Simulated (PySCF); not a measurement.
# P2 (diphosphorus): HF/cc-pCVDZ

Aim: a structure relaxation of P2 (diphosphorus). 

The results are computed with PySCF 2.14.0.

4 further runs of the same task are left out: 1 that didn't finish, 3 set aside as unsound or not needed.

**The experiment to reproduce.**

From Huber and Herzberg, Constants of Diatomic Molecules, for the gas: bond length 1.8934 Å.

How close the calculation comes is told below.

## Step 1: The molecule

The species is P2 (2 atoms), meant as a singlet with charge 0. SMILES: `P#P`. All atoms were displaced at random from a relaxed shape. The run starts from this shape.

Bond lengths: P1–P2 2.051 Å.

## Step 2: A geometry optimisation at HF/cc-pCVDZ

Contents of run.py:

```python
from pyscf import gto, scf
from pyscf.geomopt.geometric_solver import kernel as optimise

system = gto.M(
    atom='''
P       -0.060886      -0.049052      -0.017911
P        0.041028       0.058429       2.027239
''',
    basis='cc-pcvdz',
    max_memory=1860,
    verbose=3,
)

myscf = scf.RHF(system)
converged, mol_eq = optimise(myscf, maxsteps=100, convergence_set='GAU_LOOSE')
print('converged:', converged)
print(mol_eq.tostring())

myscf.reset(mol_eq)
system = mol_eq
myscf.kernel()
e_tot = myscf.e_tot
print('E(%s) = %.9f' % ('HF', e_tot))
myscf.analyze()
```

Started as:

```console
OMP_NUM_THREADS=1 python run.py
```

The log of the run:

```text
convergence_set           GAU_LOOSE
maxiter                   100
----------------------------------------------------------
Custom engine selected.
Bonds will be generated from interatomic distances less than 1.20 times sum of covalent radii
6 internal coordinates being used (instead of 6 Cartesians)
Internal coordinate system (atoms numbered from 1):
Distance 1-2
Translation-X 1-2
Translation-Y 1-2
Translation-Z 1-2
Rotation-A 1-2
Rotation-B 1-2
Rotation-C 1-2
> ===== Optimization Info: ====
> Job type: Energy minimization
> Maximum number of optimization cycles: 100
> Initial / maximum trust radius (Angstrom): 0.100 / 0.300
> Convergence Criteria:
> Will converge when all 5 criteria are reached:
>  |Delta-E| < 1.00e-06
>  RMS-Grad  < 1.70e-03
>  Max-Grad  < 2.50e-03
>  RMS-Disp  < 6.70e-03
>  Max-Disp  < 1.00e-02
> === End Optimization Info ===

Geometry optimization cycle 1
Cartesian coordinates (Angstrom)
 Atom        New coordinates             dX        dY        dZ
   P  -0.060886  -0.049052  -0.017911    0.000000  0.000000  0.000000
   P   0.041028   0.058429   2.027239    0.000000  0.000000  0.000000

WARN: Mole.unit (angstrom) is changed to Bohr

converged SCF energy = -681.444548996523
--------------- RHF_Scanner gradients ---------------
         x                y                z
0 P    -0.0057481298    -0.0060621185    -0.1153500769
1 P     0.0057481298     0.0060621185     0.1153500769
----------------------------------------------
cycle 1: E = -681.444548997  dE = -681.445  norm(grad) = 0.163557
Step    0 : Gradient = 1.157e-01/1.157e-01 (rms/max) Energy = -681.4445489965
Hessian Eigenvalues: 5.00000e-02 5.00000e-02 5.00000e-02 ... 5.00000e-02 5.00000e-02 2.93934e-01

[... 5 lines left out ...]
converged SCF energy = -681.46716674853
[... 29 lines left out ...]
converged SCF energy = -681.467650484536
[... 23 lines left out ...]
Converged! =D
[... 4 lines left out ...]
converged SCF energy = -681.467650738248
[... 3 lines left out ...]
MO #2   energy= -79.971519794409   occ= 2
[... 1 line left out ...]
MO #4   energy= -7.51422009488336  occ= 2
[... 1 line left out ...]
MO #6   energy= -5.40556973621431  occ= 2
[... 1 line left out ...]
MO #8   energy= -5.40556538277053  occ= 2
[... 1 line left out ...]
MO #10  energy= -5.40525844784311  occ= 2
[... 1 line left out ...]
MO #12  energy= -0.600957470943584 occ= 2
[... 1 line left out ...]
MO #14  energy= -0.373014471337007 occ= 2
[... 1 line left out ...]
MO #16  energy= 0.034149461857646  occ= 0
[... 1 line left out ...]
MO #18  energy= 0.227092263920332  occ= 0
MO #19  energy= 0.384459358562395  occ= 0
MO #20  energy= 0.48720186283187   occ= 0
MO #21  energy= 0.487201862831875  occ= 0
MO #22  energy= 0.526963875324411  occ= 0
MO #23  energy= 0.586035877473226  occ= 0
MO #24  energy= 0.589814167384738  occ= 0
MO #25  energy= 0.58981416738477   occ= 0
MO #26  energy= 0.643477724539614  occ= 0
MO #27  energy= 0.643477724539632  occ= 0
MO #28  energy= 0.657948959531942  occ= 0
MO #29  energy= 0.657948959532049  occ= 0
MO #30  energy= 0.760602934149224  occ= 0
MO #31  energy= 0.760602934149253  occ= 0
MO #32  energy= 0.796314210739498  occ= 0
MO #33  energy= 0.976388986084483  occ= 0
MO #34  energy= 1.02600437957189   occ= 0
MO #35  energy= 1.02600437957192   occ= 0
MO #36  energy= 1.43984506495061   occ= 0
MO #37  energy= 8.60903094044109   occ= 0
MO #38  energy= 8.64068552172012   occ= 0
MO #39  energy= 8.64068552172047   occ= 0
MO #40  energy= 8.71811953789974   occ= 0
MO #41  energy= 8.71811953790012   occ= 0
MO #42  energy= 9.12343000605253   occ= 0
MO #43  energy= 12.0608364771991   occ= 0
MO #44  energy= 12.0608364771991   occ= 0
MO #45  energy= 12.0637029082792   occ= 0
MO #46  energy= 12.0637029082793   occ= 0
MO #47  energy= 12.0732804718613   occ= 0
MO #48  energy= 12.0732804718613   occ= 0
MO #49  energy= 12.1067921173248   occ= 0
MO #50  energy= 12.1067971025846   occ= 0
MO #51  energy= 12.1067971025847   occ= 0
MO #52  energy= 12.1332286132031   occ= 0
MO #53  energy= 13.5989825194909   occ= 0
MO #54  energy= 14.1220388313257   occ= 0
 ** Mulliken atomic charges  **
charge of    0P =     -0.00000
charge of    1P =      0.00000
Dipole moment(X, Y, Z, Debye):  0.00000,  0.00000,  0.00000
```

It took 6.3 s on 1 thread of Arm Neoverse V1, shared host; peak memory 0.14 GiB.

The path in brief:

| step | energy from the first frame kept (eV) | largest force (eV/Å) |
| --- | --- | --- |
| 0 | 0.0000 | 5.9471 |
| 1 | -0.6155 | 1.1578 |
| 2 | -0.6259 | 0.5015 |
| 3 | -0.6286 | 0.0256 |
| 4 | -0.6286 | 0.0006 |

After the run. Bond lengths: P1–P2 1.865 Å.

## Step 3: Results

Level: HF/cc-pCVDZ.

```
               quantity          value
total energy at the end  -681.46765 Eh
          dipole moment         0.00 D
            HOMO energy      -10.15 eV
            LUMO energy        0.93 eV
          HOMO–LUMO gap       11.08 eV
            bond length        1.865 Å
```

In words: At the final geometry: Bond lengths: P1–P2 1.865 Å. The optimisation took 4 steps and changed the energy by -0.629 eV. The measured bond length is 1.893 Å (Huber and Herzberg, Constants of Diatomic Molecules); the computed value is 0.028 Å (1.5 %) too low.
